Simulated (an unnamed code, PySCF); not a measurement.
How well does each level of theory give the lattice parameter a of zinc-blende BP?

Reference value: 4.525 Å (measured, static lattice: zero-point anharmonic expansion removed; as tabulated in Mejia-Rodriguez and Trickey (2018), arXiv:1807.09216).

Problem. Which of these levels comes closest to the reference, going by central values and leaving error bars aside?
(A) PBE-D4 (unnamed code)
(B) PBE (unnamed code)
(C) CCSD(T) (PySCF)
(D) LC-ωPBE (unnamed code)

Solution. C, CCSD(T) (PySCF)

| level (code) | value (Å) | error (%) |
|---|---|---|
| PBE (unnamed code) | 4.548 | +0.51 |
| PBE-D4 (unnamed code) | 4.504 | -0.46 |
| LC-ωPBE (unnamed code) | 4.494 | -0.69 |
| CCSD(T) (PySCF) | 4.515 ± 0.02 | -0.22 |

The bar of ±0.02 Å on CCSD(T) is wider than its lead, so PBE-D4 or PBE could in truth be nearer. Bars left aside, once the reference is moved by up to 0.10 % (a margin picked here for doubts on the reference and the settings) and values within 0.10 % count as equal, the nearest can be CCSD(T) (-0.22 %) or PBE (+0.51 %). Within 1 %: PBE, PBE-D4, LC-ωPBE, CCSD(T).

A ± on a computed value is a rough bar: the spread of its extrapolation, a floor set from checks against published values, or a statistical error. Cutoffs and k meshes differ between the levels. The unnamed code's density-functional and Hartree–Fock values are scalar-relativistic unless marked +SOC, with PAW data made under PBE.

Differences are worked out from the printed values.
